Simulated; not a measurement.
# HNO: geometry and vibrations

The task is to find a stationary geometry of HNO, check the end point by its vibrations and derive ideal-gas thermochemistry, and look at its orbitals and charge.

The runs use an electronic-structure code, Gaussian basis; RKS PBE0-D4/def2-TZVP.

Levels to be run: relaxation at PBE-D4/def2-SVP; relaxation at PBE0-D4/def2-TZVP; harmonic vibrations at the same level; a single point in def2-TZVPP for the fields.

**Measured values to compare with.**

NIST CCCBDB Release 22 (SRD 101), experimental dipoles reports, for the gas of HNO: dipole moment 1.67 D.

The runs below are set against these values where they give the same quantity.

**1. Where the work starts**

SMILES `N=O`, 3 atoms, charge 0, spin multiplicity 1.

Atoms are counted from 1 here; the program's logs count them from 0.

Bond lengths: N1–O2 1.201 Å, N1–H3 1.062 Å. Angles: O2–N1–H3 112.4°.

As a file:

```csv
atom,x (Å),y (Å),z (Å)
N1,-0.27594,0.29722,-0.11478
O2,0.76858,0.41803,0.46615
H3,-0.49264,-0.71524,-0.35138
```

The start is a force-field geometry with small random shifts, so a cheaper pass at PBE-D4/def2-SVP comes first.

**2. Optimising with PBE-D4/def2-SVP (cheap first pass)**

in.yaml reads:

```yaml
crystal:
  periodic: [false, false, false]
  atoms:
    - {symbol: N, position_ang: [-0.275940, 0.297220, -0.114780]}
    - {symbol: O, position_ang: [0.768580, 0.418030, 0.466150]}
    - {symbol: H, position_ang: [-0.492640, -0.715240, -0.351380]}
basis:
  gaussian: {orbitals: def2-SVP}
hamiltonian: {xc: pbe, dispersion: d4}
relax: {f_tol: 0.03, max_steps: 200}
```

Launch:

```bash
> dft run in.yaml --threads 2 --pin off --events-out ev --progress --plain --max-ram 20480MiB --backend cpu
```

What it wrote, cut to the lines that bear on the results:

```text
Functional definition: PBE
  name "PBE"
  cite "Perdew, Burke & Ernzerhof, Phys. Rev. Lett. 77, 3865 (1996) doi:10.1103/PhysRevLett.77.3865"
  parent pbe
[...]
373 factors; their error is unknown
[...]
mean field -3543.92166971 eV, -130.2367192053 hartree, gradient 6.1e-5 eV, S^2 0.000000; 0 other end points of the search recorded, 0 dependent functions left out
[...]
reference -3543.92168300 eV, -130.2367196938 hartree; 8, 8 occupied and 25, 25 virtual orbitals, 373 factors
relax step   1: F+E_penalty+E_count = -3543.93611423 eV  Δ(F+E_penalty+E_count) = +0.000e0 eV  max|allowed force component| = 1.425e0 eV/Å  Δτ_max = 0.0000 Å  (26 SCF iters, accepted)
[...]
relax step   3: F+E_penalty+E_count = -3543.96736759 eV  Δ(F+E_penalty+E_count) = -3.973e-3 eV  max|allowed force component| = 4.517e-2 eV/Å  Δτ_max = 0.0096 Å  (27 SCF iters, accepted)
[...]
relax step   4: F+E_penalty+E_count = -3543.96744664 eV  Δ(F+E_penalty+E_count) = -7.905e-5 eV  max|allowed force component| = 2.134e-2 eV/Å  Δτ_max = 0.0017 Å  (30 SCF iters, accepted)
373 factors; their error is unknown
mean field -3543.95297948 eV, -130.2378698184 hartree, gradient 1.7e-5 eV, S^2 0.000000; 1 other end points of the search recorded, 0 dependent functions left out
[...]
reference -3543.95299269 eV, -130.2378703039 hartree; 8, 8 occupied and 25, 25 virtual orbitals, 373 factors
Total energy: -3543.96745985 eV, -130.2384019621 hartree
Atom 0 at    -0.285037     0.323617    -0.116613 Å, force     0.021342     0.006103     0.012297 eV/Å
Atom 1 at     0.767635     0.405420     0.464155 Å, force    -0.017359     0.001253    -0.009271 eV/Å
Atom 2 at    -0.482598    -0.729027    -0.347552 Å, force    -0.003983    -0.007356    -0.003026 eV/Å
Dipole moment:    -0.106269    -0.278869    -0.090443 e Å
```

Wall time 0.96 s (2 threads of AMD EPYC 7R13, shared host).

Along the way:

```csv
step,energy from step 1 (eV),largest force component (eV/Å)
1,0.0000,1.4247
2,-0.0273,0.5162
3,-0.0313,0.0452
4,-0.0313,0.0213
```

Close pairs (by a distance rule), those that changed most:

```csv
bond,before (Å),after (Å),change (Å)
N1–H3,1.062,1.096,+0.034
N1–O2,1.201,1.205,+0.004
```

**3. Optimising with PBE0-D4/def2-TZVP**

in.yaml reads:

```yaml
crystal:
  periodic: [false, false, false]
  atoms:
    - {symbol: N, position_ang: [-0.285037, 0.323617, -0.116613]}
    - {symbol: O, position_ang: [0.767635, 0.405420, 0.464155]}
    - {symbol: H, position_ang: [-0.482598, -0.729027, -0.347552]}
basis:
  gaussian: {orbitals: def2-TZVP}
hamiltonian: {xc: pbe0, dispersion: d4}
relax: {f_tol: 0.005, max_steps: 150}
```

Launched as before.

What it wrote, cut to the lines that bear on the results:

```text
Functional definition: PBE0
  name "PBE0"
  cite "Adamo & Barone, J. Chem. Phys. 110, 6158 (1999) doi:10.1063/1.478522"
  cite "Perdew, Burke & Ernzerhof, Phys. Rev. Lett. 77, 3865 (1996) doi:10.1103/PhysRevLett.77.3865"
  parent pbe
[...]
350 factors; their error is unknown
[...]
mean field -3547.94818295 eV, -130.3846908376 hartree, gradient 5.7e-5 eV, S^2 0.000000; 0 other end points of the search recorded, 0 dependent functions left out
[...]
reference -3547.94819843 eV, -130.3846914067 hartree; 8, 8 occupied and 60, 60 virtual orbitals, 350 factors
relax step   1: F+E_penalty+E_count = -3547.95984435 eV  Δ(F+E_penalty+E_count) = +0.000e0 eV  max|allowed force component| = 1.257e0 eV/Å  Δτ_max = 0.0000 Å  (26 SCF iters, accepted)
[...]
relax step   5: F+E_penalty+E_count = -3547.98655539 eV  Δ(F+E_penalty+E_count) = -4.543e-7 eV  max|allowed force component| = 5.751e-3 eV/Å  Δτ_max = 0.0003 Å  (32 SCF iters, accepted)
[...]
relax step   6: F+E_penalty+E_count = -3547.98655612 eV  Δ(F+E_penalty+E_count) = -7.292e-7 eV  max|allowed force component| = 4.800e-5 eV/Å  Δτ_max = 0.0001 Å  (32 SCF iters, accepted)
350 factors; their error is unknown
[...]
mean field -3547.97491010 eV, -130.3856730425 hartree, gradient 1.3e-5 eV, S^2 0.000000; 1 other end points of the search recorded, 0 dependent functions left out
[...]
reference -3547.97492521 eV, -130.3856735977 hartree; 8, 8 occupied and 60, 60 virtual orbitals, 350 factors
Total energy: -3547.98657122 eV, -130.3861015808 hartree
Atom 0 at    -0.283678     0.312818    -0.117145 Å, force    -0.000033     0.000042    -0.000013 eV/Å
Atom 1 at     0.755339     0.397115     0.456507 Å, force     0.000044     0.000006     0.000024 eV/Å
Atom 2 at    -0.471661    -0.709923    -0.339372 Å, force    -0.000011    -0.000048    -0.000011 eV/Å
Dipole moment:    -0.127661    -0.306494    -0.105297 e Å
```

Run time: 2.2 s. Hardware: 2 threads of AMD EPYC 7R13, shared host.

Along the way:

```csv
step,energy from step 1 (eV),largest force component (eV/Å)
1,0.0000,1.2569
2,-0.0241,0.3622
3,-0.0267,0.0489
4,-0.0267,0.0092
5,-0.0267,0.0058
6,-0.0267,0.0000
```

Close pairs (by a distance rule), those that changed most:

```csv
bond,before (Å),after (Å),change (Å)
N1–H3,1.096,1.063,-0.032
N1–O2,1.205,1.190,-0.015
```

Mulliken charges at the end point, from the run's report:

```csv
atom,value (e)
N1,-0.01
O2,-0.18
H3,0.19
```

**4. Vibrations by finite differences**

in.yaml reads:

```yaml
crystal:
  periodic: [false, false, false]
  atoms:
    - {symbol: N, position_ang: [-0.283678, 0.312818, -0.117145]}
    - {symbol: O, position_ang: [0.755339, 0.397115, 0.456507]}
    - {symbol: H, position_ang: [-0.471661, -0.709923, -0.339372]}
basis:
  gaussian: {orbitals: def2-TZVP}
hamiltonian: {xc: pbe0, dispersion: d4}
phonons: {temperatures: {t_min: 298.15, t_max: 900, t_step: 200}}
```

The command is unchanged.

What it wrote, cut to the lines that bear on the results:

```text
Functional definition: PBE0
  name "PBE0"
  cite "Adamo & Barone, J. Chem. Phys. 110, 6158 (1999) doi:10.1063/1.478522"
  cite "Perdew, Burke & Ernzerhof, Phys. Rev. Lett. 77, 3865 (1996) doi:10.1103/PhysRevLett.77.3865"
  parent pbe
[...]
350 factors; their error is unknown
[...]
mean field -3547.97491013 eV, -130.3856730435 hartree, gradient 6.3e-5 eV, S^2 0.000000; 0 other end points of the search recorded, 0 dependent functions left out
[...]
reference -3547.97492524 eV, -130.3856735989 hartree; 8, 8 occupied and 60, 60 virtual orbitals, 350 factors
[...]
350 factors; their error is unknown
mean field -3547.97465092 eV, -130.3856635176 hartree, gradient 2.3e-6 eV, S^2 0.000000; 0 other end points of the search recorded, 0 dependent functions left out
[...]
reference -3547.97466607 eV, -130.3856640746 hartree; 8, 8 occupied and 60, 60 virtual orbitals, 350 factors
[...]
mean field -3547.97486659 eV, -130.3856714433 hartree, gradient 1.7e-6 eV, S^2 0.000000; 0 other end points of the search recorded, 0 dependent functions left out
[...]
reference -3547.97488173 eV, -130.3856719998 hartree; 8, 8 occupied and 60, 60 virtual orbitals, 350 factors
[...]
350 factors; their error is unknown
mean field -3547.97486812 eV, -130.3856714996 hartree, gradient 1.7e-6 eV, S^2 0.000000; 0 other end points of the search recorded, 0 dependent functions left out
[...]
reference -3547.97488320 eV, -130.3856720540 hartree; 8, 8 occupied and 60, 60 virtual orbitals, 350 factors
Total energy: -3547.98657126 eV, -130.3861015820 hartree
Atom 0 at    -0.283678     0.312818    -0.117145 Å, force    -0.000067     0.000031    -0.000033 eV/Å
Atom 1 at     0.755339     0.397115     0.456507 Å, force     0.000072     0.000005     0.000039 eV/Å
Atom 2 at    -0.471661    -0.709923    -0.339372 Å, force    -0.000004    -0.000037    -0.000007 eV/Å
Dipole moment:    -0.127661    -0.306494    -0.105296 e Å
Vibrations: 1578.46 1724.94 2877.85 cm⁻¹, zero-point energy 0.383189 eV
```

Wall time 4.3 s (2 threads of AMD EPYC 7R13, shared host).

Motions are named by where the mode's potential energy lies. Wavenumbers, unscaled:

```csv
mode,cm⁻¹,motion
1,1578,bend
2,1725,N–O stretch
3,2878,N–H stretch
```

Ideal gas, rigid rotor and harmonic oscillator at 298.15 K and 1 bar, with symmetry number 1:

```csv
term,value
zero-point energy,37.0 kJ/mol
H(298) − E,46.9 kJ/mol
"entropy, translation",151.7 J/(mol K)
"entropy, rotation",68.8 J/(mol K)
"entropy, vibration",0.1 J/(mol K)
"entropy, total",220.5 J/(mol K)
```

**5. A single point for the fields**

Edit in.yaml of step 4 so:

```diff
@@ -7,4 +7,4 @@
 basis:
-  gaussian: {orbitals: def2-TZVP}
+  gaussian: {orbitals: def2-TZVPP}
 hamiltonian: {xc: pbe0, dispersion: d4}
-phonons: {temperatures: {t_min: 298.15, t_max: 900, t_step: 200}}
+output: {orbitals: {seedname: orbitals}}
```

Launched as before.

What it wrote:

```text
Functional definition: PBE0
  name "PBE0"
  cite "Adamo & Barone, J. Chem. Phys. 110, 6158 (1999) doi:10.1063/1.478522"
  cite "Perdew, Burke & Ernzerhof, Phys. Rev. Lett. 77, 3865 (1996) doi:10.1103/PhysRevLett.77.3865"
  parent pbe
  parameter a = 0.25
  parameter kappa = 0.804
  parameter beta = 0.06672455060314922
  exchange = (1 - a)*pbe_x(kappa = kappa, mu = beta*pi^2/3) + a*exact_x
  correlation = pbe_c(beta = beta)
365 factors; their error is unknown
mean field evaluation 1: about -3546.8727 eV, gradient 2.5e1 eV
mean field evaluation 2: about -3546.3485 eV, gradient 3.1e1 eV
mean field evaluation 4: about -3547.9839 eV, gradient 1.7e0 eV
mean field evaluation 8: about -3547.9878 eV, gradient 2.5e-2 eV
mean field evaluation 16: about -3547.9946 eV, gradient 2.1e-5 eV
mean field -3547.99464983 eV, -130.3863984641 hartree, gradient 2.1e-5 eV, S^2 0.000000; 0 other end points of the search recorded, 0 dependent functions left out
reference -3547.99466512 eV, -130.3863990262 hartree; 8, 8 occupied and 68, 68 virtual orbitals, 365 factors
Total energy: -3548.00631114 eV, -130.3868270093 hartree
```

Run time: 0.35 s. Hardware: 2 threads of AMD EPYC 7R13, shared host.

The fields below are evaluated on a grid from the run's orbitals.

Frontier orbitals at PBE0-D4/def2-TZVPP, with the share of their density that lies nearest to each atom:

```csv
orbital,energy (eV),lies on
HOMO-1,-13.01,O2 50 %; N1 47 %
HOMO,-7.05,O2 50 %; N1 34 %; H3 16 %
LUMO,-2.74,N1 50 %; O2 42 %; H3 7 %
```

ELF in a plane through or near 3 of the atoms.

Ten even steps from '0' (0.00) to '9' (1.00):
```
0000000000000000000000000000
0000000000000000000000000000
0000000000012444310000000000
0000000000045788751000000000
0000000000167999974000000000
0000000000158999973000000000
0000012210158999973000000000
0000246653246878863100000000
0000368887556365774210000000
0000368998778257898754100000
0000257883357569999998400000
0000136787687327999998510000
0000014689987214699988300000
0000013478987101378875200000
0000001257875100036532000000
0000000135543000001100000000
0000000001100000000000000000
0000000000000000000000000000
0000000000000000000000000000
0000000000000000000000000000
```
The map spans 7.1 Å across and 6.1 Å up, centred on the molecule. Atoms in the plane (x, y in Å): N1 (0.1, 0.4), O2 (-0.9, -0.2), H3 (0.9, -0.2).

On the surface of density 0.002 e/bohr³ the electrostatic potential runs, from the 1st to the 99th percentile, from -1.00 V near N1 to 1.70 V near H3.

**6. Results**

```
                  quantity            value
               point group               Cs
                     steps            4 + 6
shift from the start (rms)          0.023 Å
              total energy    -3547.9866 eV
           dispersion term          -12 meV
             dipole moment           1.67 D
lowest, highest wavenumber  1578, 2878 cm⁻¹
         zero-point energy      37.0 kJ/mol
       entropy at 298.15 K  220.5 J/(mol K)
                HOMO, LUMO  -7.05, -2.74 eV
```

In words: The relaxed geometry lies 0.023 Å (rms) from the start; the bond that changed most is N1–O2, from 1.201 to 1.190 Å. All wavenumbers are real, so the end point is a minimum. The stiffest mode, 2878 cm⁻¹, is an N–H stretch. Harmonic hybrid wavenumbers usually lie a few per cent above measured fundamentals. The largest Mulliken charge, +0.19 e, sits on H3. The HOMO lies mostly on O2 50 %; N1 34 % and the LUMO on N1 50 %; O2 42 %.

Measured value: 1.67 D (NIST CCCBDB Release 22 (SRD 101), experimental dipoles); the calculated dipole, 1.67 D, differs by +0.00 D.
